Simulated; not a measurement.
# SiH5 (doublet): wave-function methods side by side at distance Si1–H5 along a hydrogen transfer = 1.485 Å, 6-31G, part 2 of 2

Gaussian basis; 6-31G, core rule «outside noble gas», up to 5 orbitals frozen.

## 10. CASSCF and MRCISD+Q, 3 electrons in 3 orbitals

in.yaml

```yaml
crystal:
  periodic: [false, false, false]
  atoms:
    - {symbol: Si, position_ang: [-0.087025, 0.000000, 0.000000]}
    - {symbol: H, position_ang: [-0.581896, 1.399708, 0.000000]}
    - {symbol: H, position_ang: [-0.581896, -0.699854, 1.212183]}
    - {symbol: H, position_ang: [-0.581896, -0.699854, -1.212183]}
    - {symbol: H, position_ang: [1.397590, 0.000000, 0.000000]}
    - {symbol: H, position_ang: [2.772975, 0.000000, 0.000000]}
basis:
  gaussian: {orbitals: 6-31G}
magnetization: {spin_polarized: false, initial_magnetization: 1}
correlation: {method: fic_mrcisd_q, electrons: outside_noble_gas, active_space: {window: {electrons: 3, orbitals: 3}}}
```

On the command line:

```console
dft run in.yaml --threads 1 --pin off --events-out ev --progress --plain --max-ram 2393MiB
```

The program printed, shortened:

```text
Functional definition: HF
  name "HF"
  cite "Fock, Z. Phys. 61, 126 (1930) doi:10.1007/BF01340294"
  parent pbe
[...]
300 factors; integrals over basis functions are off by at most 3.9e-4 eV
[...]
mean field -7936.37551390 eV, -291.6564206673 hartree, gradient 1.4e-6 eV, S^2 0.750000; 0 other end points of the search recorded, 0 dependent functions left out
reference -7936.37551390 eV, -291.6564206673 hartree; 10, 9 occupied and 13, 14 virtual orbitals, 300 factors
state -7936.79103091 eV, -291.6716906358 hartree
contracted CI cycle   1: correlation 0.00000000 eV, 0.0000000000 hartree, residual 9.41e0 eV
contracted CI cycle   2: correlation -1.85836082 eV, -0.0682935006 hartree, residual 1.62e0 eV
contracted CI cycle   3: correlation -1.92238350 eV, -0.0706462905 hartree, residual 4.52e-1 eV
contracted CI cycle   4: correlation -1.92651384 eV, -0.0707980776 hartree, residual 1.05e-1 eV
[...]
contracted CI cycle   3: correlation -1.93200249 eV, -0.0709997820 hartree, residual 5.48e-1 eV
contracted CI cycle   4: correlation -1.93881640 eV, -0.0712501883 hartree, residual 1.41e-1 eV
contracted CI cycle   5: correlation -1.93935388 eV, -0.0712699405 hartree, residual 5.53e-2 eV
contracted CI cycle   6: correlation -1.93943640 eV, -0.0712729732 hartree, residual 2.05e-2 eV
contracted CI cycle   7: correlation -1.93944650 eV, -0.0712733441 hartree, residual 7.16e-3 eV
contracted CI cycle   8: correlation -1.93944763 eV, -0.0712733858 hartree, residual 2.41e-3 eV
contracted CI cycle   9: correlation -1.93944775 eV, -0.0712733901 hartree, residual 8.03e-4 eV
state -7936.78218973 eV, -291.6713657284 hartree; corrected -7938.82295393 eV, -291.7463624294 hartree
state -7936.78218973 eV, -291.6713657284 hartree; corrected -7938.82295393 eV, -291.7463624294 hartree
WARN: the results are in doubt because another end's mean lies 0.009 eV lower, and its corrected mean 0.009 eV higher
Total energy: -7938.82295393 eV, -291.7463624294 hartree
In doubt: another end's mean lies 0.009 eV lower, and its corrected mean 0.009 eV higher
```

Run time: 0.48 s. Hardware: 1 thread of Intel Xeon 6975P-C, shared host.

From the report: 9 determinants; active occupations 1.98, 1.00, 0.02. Mind the lines of doubt at the end of the log.

## 11. CASSCF and NEVPT2, 3 electrons in 3 orbitals

in.yaml: that of step 10 with these lines changed.

```diff
@@ -12,2 +12,2 @@
 magnetization: {spin_polarized: false, initial_magnetization: 1}
-correlation: {method: fic_mrcisd_q, electrons: outside_noble_gas, active_space: {window: {electrons: 3, orbitals: 3}}}
+correlation: {method: sc_nevpt2, electrons: outside_noble_gas, active_space: {window: {electrons: 3, orbitals: 3}}}
```

Launched as before.

The program printed, shortened:

```text
Functional definition: HF
  name "HF"
  cite "Fock, Z. Phys. 61, 126 (1930) doi:10.1007/BF01340294"
  parent pbe
[...]
300 factors; integrals over basis functions are off by at most 3.9e-4 eV
[...]
mean field -7936.37551390 eV, -291.6564206673 hartree, gradient 1.4e-6 eV, S^2 0.750000; 0 other end points of the search recorded, 0 dependent functions left out
reference -7936.37551390 eV, -291.6564206673 hartree; 10, 9 occupied and 13, 14 virtual orbitals, 300 factors
state -7936.79103091 eV, -291.6716906358 hartree
state -7936.79103091 eV, -291.6716906358 hartree; corrected -7938.22525238 eV, -291.7243973028 hartree
state -7936.78218973 eV, -291.6713657284 hartree
state -7936.78218973 eV, -291.6713657284 hartree; corrected -7938.20383017 eV, -291.7236100511 hartree
state -7936.79103091 eV, -291.6716906358 hartree; corrected -7938.22525238 eV, -291.7243973028 hartree
[...]
Total energy: -7938.22525238 eV, -291.7243973028 hartree
```

It took 0.27 s on 1 thread of Intel Xeon 6975P-C, shared host.

From the report: 9 determinants; active occupations 1.98, 1.00, 0.02.

## 12. CASSCF and MRCISD+Q, 9 electrons in 9 orbitals

in.yaml: that of step 11 with these lines changed.

```diff
@@ -12,2 +12,2 @@
 magnetization: {spin_polarized: false, initial_magnetization: 1}
-correlation: {method: sc_nevpt2, electrons: outside_noble_gas, active_space: {window: {electrons: 3, orbitals: 3}}}
+correlation: {method: fic_mrcisd_q, electrons: outside_noble_gas, active_space: {window: {electrons: 9, orbitals: 9}, shells: [{species: H, l: s, shell: 1}, {species: Si, l: s, shell: 3}, {species: Si, l: p, shell: 3}]}}
```

Launched as before.

The program printed, shortened:

```text
Functional definition: HF
  name "HF"
  cite "Fock, Z. Phys. 61, 126 (1930) doi:10.1007/BF01340294"
  parent pbe
[...]
506 factors; integrals over basis functions are off by at most 5.3e-8 eV
[...]
mean field -7936.37567465 eV, -291.6564265747 hartree, gradient 1.5e-6 eV, S^2 0.750000; 0 other end points of the search recorded, 0 dependent functions left out
reference -7936.37567465 eV, -291.6564265747 hartree; 10, 9 occupied and 13, 14 virtual orbitals, 506 factors
state -7938.14688543 eV, -291.7215173705 hartree
contracted CI cycle   1: correlation 0.00000000 eV, 0.0000000000 hartree, residual 5.53e0 eV
contracted CI cycle   2: correlation -0.60624732 eV, -0.0222791779 hartree, residual 1.42e0 eV
contracted CI cycle   3: correlation -0.64205324 eV, -0.0235950212 hartree, residual 2.91e-1 eV
contracted CI cycle   4: correlation -0.64363537 eV, -0.0236531635 hartree, residual 8.03e-2 eV
contracted CI cycle   5: correlation -0.64373767 eV, -0.0236569230 hartree, residual 1.65e-2 eV
contracted CI cycle   6: correlation -0.64374259 eV, -0.0236571039 hartree, residual 3.73e-3 eV
contracted CI cycle   7: correlation -0.64374283 eV, -0.0236571128 hartree, residual 7.92e-4 eV
state -7938.14688543 eV, -291.7215173705 hartree; corrected -7938.80040632 eV, -291.7455338200 hartree
Total energy: -7938.80040632 eV, -291.7455338200 hartree
Checks for a lower state left out: starts, orbital_swaps
```

It took 2.9 s on 1 thread of Intel Xeon 6975P-C, shared host; peak memory 0.32 GiB.

From the report: 8,036 determinants; active occupations 1.98, 1.97, 1.97, 1.97, 1.00, 0.03, 0.02, 0.02, 0.02.

## 13. CASSCF and NEVPT2, 9 electrons in 9 orbitals

in.yaml: that of step 12 with these lines changed.

```diff
@@ -12,2 +12,2 @@
 magnetization: {spin_polarized: false, initial_magnetization: 1}
-correlation: {method: fic_mrcisd_q, electrons: outside_noble_gas, active_space: {window: {electrons: 9, orbitals: 9}, shells: [{species: H, l: s, shell: 1}, {species: Si, l: s, shell: 3}, {species: Si, l: p, shell: 3}]}}
+correlation: {method: sc_nevpt2, electrons: outside_noble_gas, active_space: {window: {electrons: 9, orbitals: 9}, shells: [{species: H, l: s, shell: 1}, {species: Si, l: s, shell: 3}, {species: Si, l: p, shell: 3}]}}
```

The command is unchanged.

The program printed:

```text
Functional definition: HF
  name "HF"
  cite "Fock, Z. Phys. 61, 126 (1930) doi:10.1007/BF01340294"
  parent pbe
  exchange = exact_x
  correlation = 0
506 factors; integrals over basis functions are off by at most 5.3e-8 eV
mean field evaluation 1: about -7935.4454 eV, gradient 8.5e0 eV
mean field evaluation 2: about -7935.4495 eV, gradient 8.5e0 eV
mean field evaluation 4: about -7936.3693 eV, gradient 6.5e-1 eV
mean field evaluation 8: about -7936.3757 eV, gradient 9.1e-6 eV
mean field -7936.37567465 eV, -291.6564265747 hartree, gradient 1.5e-6 eV, S^2 0.750000; 0 other end points of the search recorded, 0 dependent functions left out
reference -7936.37567465 eV, -291.6564265747 hartree; 10, 9 occupied and 13, 14 virtual orbitals, 506 factors
state -7938.14688543 eV, -291.7215173705 hartree
state -7938.14688543 eV, -291.7215173705 hartree; corrected -7938.62709750 eV, -291.7391648382 hartree
Total energy: -7938.62709750 eV, -291.7391648382 hartree
Checks for a lower state left out: starts, orbital_swaps
```

It took 1.5 s on 1 thread of Intel Xeon 6975P-C, shared host.

From the report: 8,036 determinants; active occupations 1.98, 1.97, 1.97, 1.97, 1.00, 0.03, 0.02, 0.02, 0.02.

## 14. Full CI

in.yaml: that of step 13 with these lines changed.

```diff
@@ -12,2 +12,2 @@
 magnetization: {spin_polarized: false, initial_magnetization: 1}
-correlation: {method: sc_nevpt2, electrons: outside_noble_gas, active_space: {window: {electrons: 9, orbitals: 9}, shells: [{species: H, l: s, shell: 1}, {species: Si, l: s, shell: 3}, {species: Si, l: p, shell: 3}]}}
+correlation: {method: fci, electrons: outside_noble_gas}
```

The command is unchanged.

The program printed:

```text
Functional definition: HF
  name "HF"
  cite "Fock, Z. Phys. 61, 126 (1930) doi:10.1007/BF01340294"
  parent pbe
  exchange = exact_x
  correlation = 0
506 factors; integrals over basis functions are off by at most 5.3e-8 eV
mean field evaluation 1: about -7935.4454 eV, gradient 8.5e0 eV
mean field evaluation 2: about -7935.4495 eV, gradient 8.5e0 eV
mean field evaluation 4: about -7936.3693 eV, gradient 6.5e-1 eV
mean field evaluation 8: about -7936.3757 eV, gradient 9.1e-6 eV
mean field -7936.37567465 eV, -291.6564265747 hartree, gradient 1.5e-6 eV, S^2 0.750000; 0 other end points of the search recorded, 0 dependent functions left out
mean field evaluation 16: about -7936.4019 eV, gradient 9.1e-1 eV
5 core orbitals not correlated: weight in the atoms' cores, before any rotation towards them, 1.000 or more for the frozen orbitals, at most 0.000 for the correlated occupied ones
reference -7936.37567465 eV, -291.6564265747 hartree; 5, 4 occupied and 13, 14 virtual orbitals, 506 factors
state -7938.81660147 eV, -291.7461289809 hartree
Total energy: -7938.81660147 eV, -291.7461289809 hartree
```

Wall time 61 s (1 thread of Intel Xeon 6975P-C, shared host); peak memory 1.2 GiB.

From the report: 13,106,016 determinants, symmetry A'.

## 15. How many determinants matter

Natural occupations of the FCI state about the gap (report; correlated orbitals 1 to 10): 1.979, 1.965, 1.965, 1.965, 0.999, 0.031, 0.024, 0.024, 0.024, 0.005. The count of effectively unpaired electrons, Σ n²(2 − n)², is 1.03; a single determinant of this spin has 1.

## 16. Misses and costs

The yardstick is full CI for this spin, exact in this basis with these frozen cores. Rows without a time come out of other runs: HF, MP2 and CCSD of CCSD(T), CCSDT of CCSDT(Q), CASSCF and MRCISD of the multireference runs.

Differences are taken before rounding.

| method | energy from the lowest RHF (meV) | from FCI (meV) | time |
| --- | --- | --- | --- |
| RHF | 0.0 | +2441.1 |  |
| UHF | -46.4 | +2394.7 |  |
| RMP2 | -1737.2 | +703.9 |  |
| UMP2 | -1747.2 | +693.9 |  |
| CISD | -2310.4 | +130.7 | 0.27 s |
| RCCSD | -2406.1 | +35.0 |  |
| UCCSD | -2406.3 | +34.8 |  |
| RCCSD(T) | -2430.9 | +10.2 | 0.3 s |
| UCCSD(T) | -2430.9 | +10.2 | 0.42 s |
| BCCD(T) | -2431.0 | +10.1 | 0.45 s |
| RCCSDT | -2440.1 | +1.0 |  |
| UCCSDT | -2440.1 | +1.0 |  |
| RCCSDT(Q) | -2440.8 | +0.2 | 2 s |
| UCCSDT(Q) | -2440.9 | +0.2 | 1.8 s |
| RCCSDTQ | -2441.1 | 0.0 | 21 s |
| CASSCF pair | -415.5 | +2025.6 |  |
| NEVPT2 pair | -1849.7 | +591.3 | 0.27 s |
| CASSCF valence | -1771.4 | +669.7 |  |
| NEVPT2 valence | -2251.6 | +189.5 | 1.5 s |
| MRCISD valence | -2415.1 | +26.0 |  |
| MRCISD+Q valence | -2424.9 | +16.2 | 2.9 s |
| FCI | -2441.1 | 0 | 61 s |

Among the levels timed on like hardware and quicker than the yardstick, those that no quicker one beats, quickest first: CISD (0.27 s, +130.7 meV); RCCSD(T) (0.3 s, +10.2 meV); UCCSD(T) (0.42 s, +10.2 meV); BCCD(T) (0.45 s, +10.1 meV); UCCSDT(Q) (1.8 s, +0.2 meV); RCCSDTQ (21 s, 0.0 meV). Runs this short are mostly start-up, so their order is noise.

Not comparable, so not listed: CASSCF and MRCISD+Q, 3 electrons in 3 orbitals (they don't share determinant, frozen orbitals or solution with the rows shown, or repeat one).

## 17. Outcome

The summary covers parts 1 to 2.

| quantity | value |
| --- | --- |
| FCI below the RHF energy | -2.4411 eV |
| RMP2 from FCI | +703.9 meV |
| UMP2 from FCI | +693.9 meV |
| RCCSD from FCI | +35.0 meV |
| RCCSD(T) from FCI | +10.2 meV |
| UCCSD(T) from FCI | +10.2 meV |
| RCCSDT(Q) from FCI | +0.2 meV |
| UCCSDT(Q) from FCI | +0.2 meV |
| NEVPT2 pair from FCI | +591.3 meV |
| NEVPT2 valence from FCI | +189.5 meV |
| MRCISD+Q valence from FCI | +16.2 meV |
| levels within 1 kcal/mol (43 meV) | RCCSD, UCCSD, RCCSD(T), UCCSD(T), BCCD(T), RCCSDT, UCCSDT, RCCSDT(Q), UCCSDT(Q), RCCSDTQ, MRCISD valence, MRCISD+Q valence |
| T1 diagnostic | 0.016 |
| effectively unpaired electrons | 1.03 |

In words: RCCSD(T) misses by +10.2 meV, 0.4 % of the correlation energy. One determinant dominates. Of the multireference levels listed MRCISD+Q valence comes nearest in total energy (+16.2 meV), which doesn't show that its space is the better one. These misses are within one basis, not against nature; the frozen cores of restricted and unrestricted runs differ, which can shift their rows.
